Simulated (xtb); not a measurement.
xtb input (GFN2-xTB):

```bash
xtb mol.xyz --gfn 2 --ohess tight --chrg -1 --uhf 1
```
mol.xyz:
```
5

F      1.05966337    -0.62877527    -0.37663306
C      0.01969686    -0.01648450     0.07369601
F     -1.09079166    -0.66943539    -0.31754717
F     -0.08371420     1.24075678    -0.50819839
H      0.00662749     0.11063656     1.13887778
```

Output:

```
-----------------------------------------------------------
     |                   =====================                   |
     |                           x T B                           |
     |                   =====================                   |
     |                         S. Grimme                         |
     |          Mulliken Center for Theoretical Chemistry        |
     |                    University of Bonn                     |
      -----------------------------------------------------------

   xtb is free software: you can redistribute it and/or modify it under
   the terms of the GNU Lesser General Public License as published by
   the Free Software Foundation, either version 3 of the License, or
   (at your option) any later version.

   xtb is distributed in the hope that it will be useful,
   but WITHOUT ANY WARRANTY; without even the implied warranty of
   MERCHANTABILITY or FITNESS FOR A PARTICULAR PURPOSE.  See the
   GNU Lesser General Public License for more details.

   Cite this work as:
   * C. Bannwarth, E. Caldeweyher, S. Ehlert, A. Hansen, P. Pracht,
     J. Seibert, S. Spicher, S. Grimme, WIREs Comput. Mol. Sci., 2020, 11,
     e01493. DOI: 10.1002/wcms.1493

   for GFN2-xTB:
   * C. Bannwarth, S. Ehlert and S. Grimme., J. Chem. Theory Comput., 2019,
     15, 1652-1671. DOI: 10.1021/acs.jctc.8b01176
   for GFN1-xTB:
   * S. Grimme, C. Bannwarth, P. Shushkov, J. Chem. Theory Comput., 2017,
     13, 1989-2009. DOI: 10.1021/acs.jctc.7b00118
   for GFN0-xTB:
   * P. Pracht, E. Caldeweyher, S. Ehlert, S. Grimme, ChemRxiv, 2019, preprint.
     DOI: 10.26434/chemrxiv.8326202.v1
   for GFN-FF:
   * S. Spicher and S. Grimme, Angew. Chem. Int. Ed., 2020, 59, 15665-15673.
     DOI: 10.1002/anie.202004239

   for ALPB and GBSA implicit solvation:
   * S. Ehlert, M. Stahn, S. Spicher, S. Grimme, J. Chem. Theory Comput.,
     2021, 17, 4250-4261. DOI: 10.1021/acs.jctc.1c00471

   for ddCOSMO and CPCM-X implicit solvation:
   * M. Stahn, S. Ehlert, S. Grimme, J. Phys. Chem. A,
     2023, XX, XXXX-XXXX. DOI: 10.1021/acs.jpca.3c04382

   for DFT-D4:
   * E. Caldeweyher, C. Bannwarth and S. Grimme, J. Chem. Phys., 2017,
     147, 034112. DOI: 10.1063/1.4993215
   * E. Caldeweyher, S. Ehlert, A. Hansen, H. Neugebauer, S. Spicher,
     C. Bannwarth and S. Grimme, J. Chem. Phys., 2019, 150, 154122.
     DOI: 10.1063/1.5090222
   * E. Caldeweyher, J.-M. Mewes, S. Ehlert and S. Grimme, Phys. Chem. Chem. Phys.
     2020, 22, 8499-8512. DOI: 10.1039/D0CP00502A

   for sTDA-xTB:
   * S. Grimme and C. Bannwarth, J. Chem. Phys., 2016, 145, 054103.
     DOI: 10.1063/1.4959605

   in the mass-spec context:
   * V. Asgeirsson, C. Bauer and S. Grimme, Chem. Sci., 2017, 8, 4879.
[...]
   full:        0.122      -1.486       1.215       4.890
molecular quadrupole (traceless):
                xx          xy          yy          xz          yz          zz
 q only:        3.007       0.588      -8.154      -0.110       3.222       5.146
  q+dip:        1.752       0.568      -8.506      -0.035       2.892       6.753
   full:        2.192       0.577      -8.445      -0.063       3.010       6.253

           -------------------------------------------------
          |                Geometry Summary                 |
           -------------------------------------------------

      molecular mass/u    :       70.0138861
   center of mass at/Å    :       -0.0277944       0.0092924      -0.2896765
  moments of inertia/u·Å² :        0.4938316E+02   0.1080795E+03   0.1501809E+03
rotational constants/cm⁻¹ :        0.3413640E+00   0.1559744E+00   0.1122488E+00

 * 1 selected distances

     #   Z          #   Z                                           value/Å
     2   6 C        5   1 H                                       1.0928875 (max)

 * 1 distinct bonds (by element types)

   Z      Z             #   av. dist./Å        max./Å        min./Å
   1 H    6 C           1     1.0928875     1.0928875     1.0928875

           -------------------------------------------------
          |               Frequency Printout                |
           -------------------------------------------------
 projected vibrational frequencies (cm⁻¹)
eigval :       -0.00    -0.00    -0.00     0.00     0.00     0.00
eigval :       58.23   184.16   332.72   477.48   986.00  1017.68
eigval :     1040.40  1244.64  2914.53
 reduced masses (amu)
   1: 18.52   2: 17.64   3: 17.62   4: 18.60   5: 18.48   6: 17.40   7: 18.11   8: 15.37
   9: 14.17  10: 17.62  11: 13.96  12:  9.95  13:  8.53  14:  2.31  15:  1.75
 IR intensities (km·mol⁻¹)
   1:  6.86   2: 12.74   3: 13.69   4: 11.03   5:  9.33   6:  0.28   7:  1.83   8:  1.37
   9: 16.12  10: 11.06  11:240.70  12:210.89  13: 96.91  14: 28.30  15:118.41
 Raman intensities (Ä⁴*amu⁻¹)
   1:  0.00   2:  0.00   3:  0.00   4:  0.00   5:  0.00   6:  0.00   7:  0.00   8:  0.00
   9:  0.00  10:  0.00  11:  0.00  12:  0.00  13:  0.00  14:  0.00  15:  0.00
 output can be read by thermo (or use thermo option).
 writing <g98.out> molden fake output.
 recommended (thermochemical) frequency scaling factor: 1.0
           -------------------------------------------------
          |             Thermodynamic Functions             |
           -------------------------------------------------

cs  symmetry found (for desy threshold:  0.10E+00) used in thermo

          ...................................................
          :                      SETUP                      :
          :.................................................:
          :  # frequencies                           9      :
          :  # imaginary freq.                       0      :
          :  linear?                             false      :
          :  only rotor calc.                    false      :
          :  symmetry                               cs      :
          :  rotational number                       1      :
          :  scaling factor                  1.0000000      :
          :  rotor cutoff                   50.0000000 cm⁻¹ :
          :  imag. cutoff                  -20.0000000 cm⁻¹ :
          :.................................................:
Note: The following floating-point exceptions are signalling: IEEE_UNDERFLOW_FLAG IEEE_DENORMAL
normal termination of xtb

    mode    ω/cm⁻¹     T·S(HO)/kcal·mol⁻¹    T·S(FR)/kcal·mol⁻¹   T·S(vib)
   ------------------------------------------------------------------------
       1     58.23    -1.34656 ( 64.78%)    -1.01059 ( 35.22%)    -1.22823
       2    184.16    -0.68151 ( 99.46%)    -0.67005 (  0.54%)    -0.68145
   ------------------------------------------------------------------------

   temp. (K)  partition function   enthalpy   heat capacity  entropy
                                   cal/mol     cal/K/mol   cal/K/mol   J/K/mol
 298.15  VIB   9.88                 1345.818      7.659      8.669
         ROT  0.684E+05              888.752      2.981     25.105
         INT  0.676E+06             2234.571     10.640     33.774
         TR   0.567E+27             1481.254      4.968     38.638
         TOT                        3715.8248    15.6085    72.4123   302.9729

       T/K    H(0)-H(T)+PV         H(T)/Eh          T*S/Eh         G(T)/Eh
   ------------------------------------------------------------------------
    298.15    0.592154E-02    0.247297E-01    0.344054E-01   -0.967570E-02
   ------------------------------------------------------------------------

         :::::::::::::::::::::::::::::::::::::::::::::::::::::
         ::                  THERMODYNAMIC                  ::
         :::::::::::::::::::::::::::::::::::::::::::::::::::::
         :: total free energy         -16.999016207547 Eh   ::
         ::.................................................::
         :: total energy              -16.989340506487 Eh   ::
         :: zero point energy           0.018808158229 Eh   ::
         :: G(RRHO) w/o ZPVE           -0.028483859289 Eh   ::
         :: G(RRHO) contrib.           -0.009675701060 Eh   ::
         :::::::::::::::::::::::::::::::::::::::::::::::::::::

optimized geometry written to: xtbopt.xyz

           -------------------------------------------------
          | TOTAL ENERGY              -16.989340506487 Eh   |
          | TOTAL ENTHALPY            -16.964610804562 Eh   |
          | TOTAL FREE ENERGY         -16.999016207547 Eh   |
          | GRADIENT NORM               0.000172636985 Eh/α |
          | HOMO-LUMO GAP               9.937635746437 eV   |
           -------------------------------------------------

------------------------------------------------------------------------
------------------------------------------------------------------------
 total:
 SCF:
 ANC optimizer:
 analytical hessian:
```
